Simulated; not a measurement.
# MgH2 (triplet): from Hartree-Fock to the top rungs at angle H2–Mg1–H3 = 180.0°, aug-cc-pVTZ, part 2 of 2

Gaussian basis; aug-cc-pVTZ, core rule «outside noble gas», up to 5 orbitals frozen. The steps go on from the part before.

**6. CCSDT(Q) on ROHF**

in.yaml

```yaml
crystal:
  periodic: [false, false, false]
  atoms:
    - {symbol: Mg, position_ang: [0.000000, 0.000000, 0.000000]}
    - {symbol: H, position_ang: [0.000000, 0.000000, -1.997044]}
    - {symbol: H, position_ang: [0.000000, 0.000000, 1.997044]}
basis:
  gaussian: {orbitals: aug-cc-pVTZ}
magnetization: {spin_polarized: false, initial_magnetization: 2}
correlation: {method: ccsdt_q, electrons: outside_noble_gas}
```

The run is started by

```bash
$ dft run in.yaml --threads 1 --pin off --events-out ev --progress --plain --max-ram 2393MiB
```

Log:

```text
Functional definition: HF
  name "HF"
  cite "Fock, Z. Phys. 61, 126 (1930) doi:10.1007/BF01340294"
  parent pbe
  exchange = exact_x
  correlation = 0
1050 factors; integrals over basis functions are off by at most 2.0e-7 eV
mean field evaluation 1: about -5457.6224 eV, gradient 4.7e0 eV
mean field evaluation 2: about -5457.6277 eV, gradient 4.7e0 eV
mean field evaluation 4: about -5458.0791 eV, gradient 1.3e0 eV
mean field evaluation 8: about -5458.1416 eV, gradient 1.5e-1 eV
mean field evaluation 16: about -5458.0119 eV, gradient 1.8e0 eV
mean field evaluation 32: about -5452.6048 eV, gradient 2.3e0 eV
mean field evaluation 64: about -5458.1415 eV, gradient 1.2e-1 eV
mean field evaluation 96: about -5456.0095 eV, gradient 1.0e1 eV
mean field evaluation 128: about -5456.4058 eV, gradient 2.9e0 eV
mean field evaluation 160: about -5454.6229 eV, gradient 2.0e-1 eV
mean field evaluation 192: about -5455.7372 eV, gradient 7.8e-3 eV
mean field evaluation 224: about -5455.0494 eV, gradient 1.8e0 eV
mean field evaluation 256: about -5456.6772 eV, gradient 3.0e-1 eV
mean field evaluation 288: about -5452.6324 eV, gradient 3.7e0 eV
mean field evaluation 320: about -5452.8633 eV, gradient 1.0e-1 eV
mean field evaluation 352: about -5455.0660 eV, gradient 1.7e0 eV
mean field evaluation 384: about -5457.4214 eV, gradient 1.4e-4 eV
mean field evaluation 416: about -5454.1751 eV, gradient 4.6e0 eV
mean field evaluation 448: about -5457.9256 eV, gradient 2.4e0 eV
mean field evaluation 480: about -5455.2059 eV, gradient 2.0e0 eV
mean field evaluation 512: about -5452.7811 eV, gradient 1.2e0 eV
mean field evaluation 544: about -5455.6238 eV, gradient 1.6e-1 eV
mean field -5458.14366241 eV, -200.5830799308 hartree, gradient 5.5e-6 eV, S^2 2.000000; 21 other end points of the search recorded, 0 dependent functions left out
mean field evaluation 576: about -5458.3036 eV, gradient 8.7e-4 eV
mean field evaluation 608: about -5458.2975 eV, gradient 2.2e-4 eV
mean field evaluation 640: about -5458.3036 eV, gradient 1.3e-4 eV
determinant -5458.14366241 eV, -200.5830799308 hartree, with singles and doubles -5459.84061375 eV, -200.6454417423 hartree
determinant -5458.14198753 eV, -200.5830183804 hartree, with singles and doubles -5459.95114349 eV, -200.6495036354 hartree
determinant -5458.13123987 eV, -200.5826234112 hartree, with singles and doubles -5459.86319051 eV, -200.6462714230 hartree
determinant -5457.42137943 eV, -200.5565365210 hartree, with singles and doubles -5458.94583841 eV, -200.6125593553 hartree
determinant -5456.67763602 eV, -200.5292044547 hartree, with singles and doubles -5459.07900940 eV, -200.6174532988 hartree
determinant -5456.35420205 eV, -200.5173184756 hartree, with singles and doubles -5458.59574903 eV, -200.5996938077 hartree
determinant -5455.73722134 eV, -200.4946448526 hartree, with singles and doubles -5457.02237423 eV, -200.5418733502 hartree
determinant -5455.64627372 eV, -200.4913025893 hartree, with singles and doubles -5458.30717098 eV, -200.5890887601 hartree
determinant -5454.87009872 eV, -200.4627786841 hartree, with singles and doubles -5456.98521901 eV, -200.5405079213 hartree
determinant -5454.79173132 eV, -200.4598987352 hartree, with no singles and doubles
determinant -5452.25332857 eV, -200.3666141549 hartree, with singles and doubles -5453.66111542 eV, -200.4183493676 hartree
determinant -5458.14366241 eV, -200.5830799308 hartree, with singles and doubles -5459.82030144 eV, -200.6446952789 hartree
determinant -5458.14198753 eV, -200.5830183804 hartree, with singles and doubles -5459.88169189 eV, -200.6469513363 hartree
determinant -5458.14366241 eV, -200.5830799308 hartree, with singles and doubles -5459.83744489 eV, -200.6453252889 hartree
determinant -5458.14198753 eV, -200.5830183804 hartree, with singles and doubles -5459.88180374 eV, -200.6469554466 hartree
determinant -5458.13123987 eV, -200.5826234112 hartree, with singles and doubles -5459.86785005 eV, -200.6464426580 hartree
mean field evaluation 672: about -5458.1420 eV, gradient 5.5e-7 eV
5 core orbitals not correlated: weight in the atoms' cores, before any rotation towards them, 1.000 or more for the frozen orbitals, at most 0.000 for the correlated occupied ones
reference -5458.14198753 eV, -200.5830183804 hartree; 3, 1 occupied and 88, 90 virtual orbitals, 1050 factors
second order -1.16593991 eV of doubles, -0.10737677 eV of singles
cycle   1  -1.46824577 eV  change   -2.6e-1 eV  update   7.5e-2
cycle   2  -1.74545619 eV  change   -2.8e-1 eV  update   4.5e-2
cycle   3  -1.77388829 eV  change   -2.8e-2 eV  update   1.7e-2
cycle   4  -1.80119344 eV  change   -2.7e-2 eV  update   9.1e-3
cycle   5  -1.80716539 eV  change   -6.0e-3 eV  update   3.8e-3
cycle   6  -1.80538824 eV  change    1.8e-3 eV  update   1.4e-3
cycle   7  -1.80623894 eV  change   -8.5e-4 eV  update   5.7e-4
cycle   8  -1.80667478 eV  change   -4.4e-4 eV  update   2.0e-4
cycle   9  -1.80649105 eV  change    1.8e-4 eV  update   9.6e-5
cycle  10  -1.80654957 eV  change   -5.9e-5 eV  update   5.0e-5
cycle  11  -1.80652457 eV  change    2.5e-5 eV  update   2.2e-5
cycle  12  -1.80653046 eV  change   -5.9e-6 eV  update   9.0e-6
cycle  13  -1.80652891 eV  change    1.6e-6 eV  update   4.8e-6
cycle  14  -1.80652843 eV  change    4.8e-7 eV  update   2.2e-6
cycle  15  -1.80652795 eV  change    4.8e-7 eV  update   1.2e-6
cycle  16  -1.80652742 eV  change    5.3e-7 eV  update   5.7e-7
cycle  17  -1.80652706 eV  change    3.7e-7 eV  update   2.6e-7
cycle  18  -1.80652699 eV  change    6.2e-8 eV  update   1.2e-7
perturbative correction -0.00067295 eV, -0.0000247305 hartree
WARN: these amplitudes may be one of several solutions (largest doubles amplitude 0.12, level shift 0.87 eV)
Total energy: -5459.94918748 eV, -200.6494317534 hartree
```

It took 94 s on 1 thread of INTEL XEON PLATINUM 8581C at 2.10GHz, shared host; peak memory 1.3 GiB.

From the report: correlation -1.8072 eV; T1 0.056; largest double amplitude 0.12. The report flags that the cluster equations may have other roots.

**7. CCSDT(Q) on UHF**

Changes to in.yaml since step 6:

```diff
@@ -8,3 +8,3 @@
   gaussian: {orbitals: aug-cc-pVTZ}
-magnetization: {spin_polarized: false, initial_magnetization: 2}
+magnetization: {spin_polarized: true, initial_magnetization: 2}
 correlation: {method: ccsdt_q, electrons: outside_noble_gas}
```

Launched as before.

Log:

```text
Functional definition: HF
  name "HF"
  cite "Fock, Z. Phys. 61, 126 (1930) doi:10.1007/BF01340294"
  parent pbe
  exchange = exact_x
  correlation = 0
1050 factors; integrals over basis functions are off by at most 2.0e-7 eV
mean field evaluation 1: about -5457.8924 eV, gradient 4.2e0 eV
mean field evaluation 2: about -5457.8974 eV, gradient 4.2e0 eV
mean field evaluation 4: about -5458.2720 eV, gradient 7.5e-1 eV
mean field evaluation 8: about -5458.2943 eV, gradient 5.2e-3 eV
mean field evaluation 16: about -5458.2983 eV, gradient 4.3e-1 eV
mean field evaluation 32: about -5458.3036 eV, gradient 4.0e-7 eV
mean field evaluation 64: about -5458.2975 eV, gradient 2.9e-3 eV
mean field evaluation 96: about -5458.3024 eV, gradient 4.8e-2 eV
mean field evaluation 128: about -5458.2943 eV, gradient 1.2e-2 eV
mean field evaluation 160: about -5458.2992 eV, gradient 7.9e-2 eV
mean field evaluation 192: about -5458.3036 eV, gradient 6.5e-9 eV
mean field evaluation 224: about -5457.1015 eV, gradient 2.6e0 eV
mean field evaluation 256: about -5457.5024 eV, gradient 4.4e-1 eV
mean field evaluation 288: about -5455.8889 eV, gradient 2.0e0 eV
mean field evaluation 320: about -5457.2430 eV, gradient 2.8e-3 eV
mean field evaluation 352: about -5455.7806 eV, gradient 1.4e-3 eV
mean field evaluation 384: about -5454.7659 eV, gradient 2.2e0 eV
mean field evaluation 416: about -5454.9552 eV, gradient 2.0e-3 eV
mean field evaluation 448: about -5457.2427 eV, gradient 6.7e-2 eV
mean field evaluation 480: about -5453.0116 eV, gradient 1.6e-1 eV
mean field evaluation 512: about -5455.7707 eV, gradient 5.4e-1 eV
mean field evaluation 544: about -5458.2918 eV, gradient 7.0e-2 eV
mean field -5458.30359492 eV, -200.5889573424 hartree, gradient 6.5e-9 eV, S^2 2.029332; 22 other end points of the search recorded, 0 dependent functions left out
determinant -5458.30359492 eV, -200.5889573424 hartree, with singles and doubles -5459.90578561 eV, -200.6478367640 hartree
determinant -5458.29749434 eV, -200.5887331502 hartree, with singles and doubles -5459.92235509 eV, -200.6484456812 hartree
determinant -5458.29429136 eV, -200.5886154427 hartree, with singles and doubles -5459.88288050 eV, -200.6469950167 hartree
determinant -5457.51520633 eV, -200.5599845959 hartree, with singles and doubles -5458.89451314 eV, -200.6106731864 hartree
determinant -5457.24296222 eV, -200.5499798094 hartree, with singles and doubles -5459.08771498 eV, -200.6177732231 hartree
determinant -5456.69836044 eV, -200.5299660633 hartree, with singles and doubles -5458.61179699 eV, -200.6002835594 hartree
determinant -5455.81210107 eV, -200.4973966320 hartree, with singles and doubles -5457.07002790 eV, -200.5436245904 hartree
determinant -5455.78057431 eV, -200.4962380449 hartree, with singles and doubles -5458.30334692 eV, -200.5889482283 hartree
determinant -5455.73438815 eV, -200.4945407350 hartree, with singles and doubles -5457.05200449 eV, -200.5429622423 hartree
determinant -5455.34645612 eV, -200.4802844957 hartree, with singles and doubles -5456.61661620 eV, -200.5269620177 hartree
determinant -5454.95519154 eV, -200.4659057877 hartree, with no singles and doubles
determinant -5458.30359492 eV, -200.5889573424 hartree, with singles and doubles -5459.86647699 eV, -200.6463921990 hartree
determinant -5458.29749434 eV, -200.5887331502 hartree, with singles and doubles -5459.87781336 eV, -200.6468088029 hartree
determinant -5458.30359492 eV, -200.5889573424 hartree, with singles and doubles -5459.87091742 eV, -200.6465553817 hartree
determinant -5458.29749434 eV, -200.5887331502 hartree, with singles and doubles -5459.88058064 eV, -200.6469104986 hartree
determinant -5458.29429136 eV, -200.5886154427 hartree, with singles and doubles -5459.88323877 eV, -200.6470081830 hartree
5 core orbitals not correlated: weight in the atoms' cores, before any rotation towards them, 1.000 or more for the frozen orbitals, at most 0.000 for the correlated occupied ones
reference -5458.29429136 eV, -200.5886154427 hartree; 3, 1 occupied and 88, 90 virtual orbitals, 1050 factors
second order -1.10899268 eV of doubles, -0.00000000 eV of singles
cycle   1  -1.30636863 eV  change   -2.6e-1 eV  update   7.2e-2
cycle   2  -1.58934516 eV  change   -2.8e-1 eV  update   4.4e-2
cycle   3  -1.62174359 eV  change   -3.2e-2 eV  update   1.7e-2
cycle   4  -1.64856150 eV  change   -2.7e-2 eV  update   8.5e-3
cycle   5  -1.65486803 eV  change   -6.3e-3 eV  update   3.8e-3
cycle   6  -1.65313683 eV  change    1.7e-3 eV  update   1.3e-3
cycle   7  -1.65473305 eV  change   -1.6e-3 eV  update   4.7e-4
cycle   8  -1.65479790 eV  change   -6.5e-5 eV  update   1.8e-4
cycle   9  -1.65465792 eV  change    1.4e-4 eV  update   8.7e-5
cycle  10  -1.65473391 eV  change   -7.6e-5 eV  update   4.4e-5
cycle  11  -1.65470965 eV  change    2.4e-5 eV  update   1.9e-5
cycle  12  -1.65471444 eV  change   -4.8e-6 eV  update   8.7e-6
cycle  13  -1.65471166 eV  change    2.8e-6 eV  update   4.3e-6
cycle  14  -1.65471250 eV  change   -8.4e-7 eV  update   2.1e-6
cycle  15  -1.65471221 eV  change    2.9e-7 eV  update   1.2e-6
cycle  16  -1.65471154 eV  change    6.7e-7 eV  update   5.2e-7
cycle  17  -1.65471116 eV  change    3.8e-7 eV  update   2.3e-7
cycle  18  -1.65471098 eV  change    1.8e-7 eV  update   1.1e-7
perturbative correction -0.00064179 eV, -0.0000235854 hartree
WARN: these amplitudes may be one of several solutions (largest doubles amplitude 0.12, level shift 0.93 eV)
Total energy: -5459.94964413 eV, -200.6494485349 hartree
```

Wall time 89 s (1 thread of INTEL XEON PLATINUM 8581C at 2.10GHz, shared host); peak memory 1.2 GiB.

From the report: ⟨S²⟩ of the determinant 2.020 (pure triplet: 2.00); correlation -1.6554 eV; T1 0.042; largest double amplitude 0.12. The report flags that the cluster equations may have other roots.

**8. CASSCF and NEVPT2, 4 electrons in 6 orbitals**

in.yaml

```yaml
crystal:
  periodic: [false, false, false]
  atoms:
    - {symbol: Mg, position_ang: [0.000000, 0.000000, 0.000000]}
    - {symbol: H, position_ang: [0.000000, 0.000000, -1.997044]}
    - {symbol: H, position_ang: [0.000000, 0.000000, 1.997044]}
basis:
  gaussian: {orbitals: aug-cc-pVTZ}
magnetization: {spin_polarized: false, initial_magnetization: 2}
correlation: {method: sc_nevpt2, electrons: outside_noble_gas, active_space: {window: {electrons: 4, orbitals: 6}, shells: [{species: H, l: s, shell: 1}, {species: Mg, l: s, shell: 3}, {species: Mg, l: p, shell: 3}]}}
```

Same command.

Log:

```text
Functional definition: HF
  name "HF"
  cite "Fock, Z. Phys. 61, 126 (1930) doi:10.1007/BF01340294"
  parent pbe
  exchange = exact_x
  correlation = 0
1050 factors; integrals over basis functions are off by at most 2.0e-7 eV
mean field evaluation 1: about -5457.6224 eV, gradient 4.7e0 eV
mean field evaluation 2: about -5457.6277 eV, gradient 4.7e0 eV
mean field evaluation 4: about -5458.0791 eV, gradient 1.3e0 eV
mean field evaluation 8: about -5458.1416 eV, gradient 1.5e-1 eV
mean field evaluation 16: about -5449.8910 eV, gradient 8.7e0 eV
mean field evaluation 32: about -5457.3429 eV, gradient 7.3e0 eV
mean field evaluation 64: about -5458.1293 eV, gradient 7.0e-1 eV
mean field evaluation 96: about -5458.1028 eV, gradient 4.4e-1 eV
mean field -5458.14366241 eV, -200.5830799308 hartree, gradient 5.5e-6 eV, S^2 2.000000; 14 other end points of the search recorded, 0 dependent functions left out
reference -5458.14366241 eV, -200.5830799308 hartree; 8, 6 occupied and 88, 90 virtual orbitals, 1050 factors
state -5459.11202958 eV, -200.6186667680 hartree
state -5459.11202958 eV, -200.6186667680 hartree; corrected -5459.62935166 eV, -200.6376780039 hartree
Total energy: -5459.62935166 eV, -200.6376780039 hartree
Checks for a lower state left out: starts, orbital_swaps
```

Wall time 3.6 s (1 thread of INTEL XEON PLATINUM 8581C at 2.10GHz, shared host).

From the report: 69 determinants; active occupations 1.90, 1.02, 0.96, 0.04, 0.04, 0.04.

**9. Full CI**

in.yaml

```yaml
crystal:
  periodic: [false, false, false]
  atoms:
    - {symbol: Mg, position_ang: [0.000000, 0.000000, 0.000000]}
    - {symbol: H, position_ang: [0.000000, 0.000000, -1.997044]}
    - {symbol: H, position_ang: [0.000000, 0.000000, 1.997044]}
basis:
  gaussian: {orbitals: aug-cc-pVTZ}
magnetization: {spin_polarized: false, initial_magnetization: 2}
correlation: {method: fci, electrons: outside_noble_gas}
```

The command is unchanged.

Log:

```text
Functional definition: HF
  name "HF"
  cite "Fock, Z. Phys. 61, 126 (1930) doi:10.1007/BF01340294"
  parent pbe
  exchange = exact_x
  correlation = 0
1050 factors; integrals over basis functions are off by at most 2.0e-7 eV
mean field evaluation 1: about -5457.6224 eV, gradient 4.7e0 eV
mean field evaluation 2: about -5457.6277 eV, gradient 4.7e0 eV
mean field evaluation 4: about -5458.0791 eV, gradient 1.3e0 eV
mean field evaluation 8: about -5458.1416 eV, gradient 1.5e-1 eV
mean field evaluation 16: about -5449.8910 eV, gradient 8.7e0 eV
mean field evaluation 32: about -5457.3429 eV, gradient 7.3e0 eV
mean field evaluation 64: about -5458.1293 eV, gradient 7.0e-1 eV
mean field evaluation 96: about -5458.1028 eV, gradient 4.4e-1 eV
mean field -5458.14366241 eV, -200.5830799308 hartree, gradient 5.5e-6 eV, S^2 2.000000; 14 other end points of the search recorded, 0 dependent functions left out
mean field evaluation 128: about -5458.2943 eV, gradient 5.2e-3 eV
mean field evaluation 160: about -5458.2988 eV, gradient 1.1e-1 eV
mean field evaluation 192: about -5458.2915 eV, gradient 2.0e-1 eV
mean field evaluation 224: about -5458.0485 eV, gradient 2.3e0 eV
5 core orbitals not correlated: weight in the atoms' cores, before any rotation towards them, 1.000 or more for the frozen orbitals, at most 0.000 for the correlated occupied ones
reference -5458.14198753 eV, -200.5830183804 hartree; 3, 1 occupied and 88, 90 virtual orbitals, 1050 factors
state -5459.94935198 eV, -200.6494377987 hartree
Total energy: -5459.94935198 eV, -200.6494377987 hartree
```

It took 35 s on 1 thread of INTEL XEON PLATINUM 8581C at 2.10GHz, shared host; peak memory 0.54 GiB.

From the report: 2,142,738 determinants, symmetry B1u.

**10. Natural occupations**

Natural occupations of the FCI state about the gap (report; correlated orbitals 1 to 10): 1.880, 1.026, 0.946, 0.046, 0.029, 0.029, 0.013, 0.006, 0.004, 0.004. The count of effectively unpaired electrons, Σ n²(2 − n)², is 2.06; a single determinant of this spin has 2.

**11. All levels against the top one**

The yardstick is full CI for this spin, exact in this basis with these frozen cores. Rows without a time are mean-field rows or come out of runs for another level: lower rungs of the coupled-cluster runs, CASSCF and MRCISD of the multireference runs, or the Hartree-Fock search. The times of RCCSD(T), UCCSD(T) include forces.

Differences are taken before rounding.

```
        method  energy from the lowest ROHF (meV)  from FCI (meV)   time
           ROHF                               0.0         +1805.7       
           UHF                            -159.7         +1646.0  2.3 s
          RMP2                           -1271.6          +534.1       
          UMP2                           -1259.6          +546.1       
         RCCSD                           -1738.1           +67.6       
         UCCSD                           -1739.6           +66.1       
      RCCSD(T)                           -1788.0           +17.7   39 s
      UCCSD(T)                           -1787.8           +17.9   36 s
       BCCD(T)                           -1786.9           +18.8   32 s
        RCCSDT                           -1804.9            +0.8       
        UCCSDT                           -1805.3            +0.3       
     RCCSDT(Q)                           -1805.5            +0.2   94 s
     UCCSDT(Q)                           -1806.0            -0.3   89 s
CASSCF valence                            -968.4          +837.3       
NEVPT2 valence                           -1485.7          +320.0  3.6 s
           FCI                           -1805.7               0   35 s
```

Among the levels timed on like hardware and quicker than the yardstick, those that no quicker one beats, quickest first: UHF (2.3 s, +1646.0 meV); NEVPT2 valence (3.6 s, +320.0 meV); BCCD(T) (32 s, +18.8 meV).

The program flags RCCSD(T), UCCSD(T), BCCD(T), RCCSDT(Q), UCCSDT(Q) as in doubt (see the logs), so those rows may rest on another solution.

**12. What came out**

What follows sums up all 2 parts.

| quantity | value |
| --- | --- |
| FCI from the ROHF energy | -1.8057 eV |
| RMP2 from FCI | +534.1 meV |
| UMP2 from FCI | +546.1 meV |
| RCCSD from FCI | +67.6 meV |
| RCCSD(T) from FCI | +17.7 meV |
| UCCSD(T) from FCI | +17.9 meV |
| RCCSDT(Q) from FCI | +0.2 meV |
| UCCSDT(Q) from FCI | -0.3 meV |
| NEVPT2 valence from FCI | +320.0 meV |
| levels within 1 kcal/mol (43 meV) | RCCSD(T), UCCSD(T), BCCD(T), RCCSDT, UCCSDT, RCCSDT(Q), UCCSDT(Q) |
| T1 diagnostic | 0.054 |
| effectively unpaired electrons | 2.06 |

In words: RCCSD(T) lands +17.7 meV from the yardstick (1.0 % of the correlation energy). The occupations are near whole numbers, but T1 = 0.054 shows that the orbitals relax strongly. Coupled cluster took another determinant than the lowest Hartree-Fock one. These misses are within one basis, not against nature; the frozen cores of restricted and unrestricted runs differ, which can shift their rows.

Levels on UHF freeze UHF's core orbitals, full CI those of ROHF, so the U rows can settle a little off it for that reason alone.

BCCD(T) reaches 18.8 meV from the reference in 32 s, where FCI took 35 s; the quickest level in the cost chart, UHF, takes 2.3 s and misses by 1646.0 meV.

Hardware used for the timed runs behind this: one thread of Intel Xeon Platinum 8581C. The machines were shared, and the program was a development build.
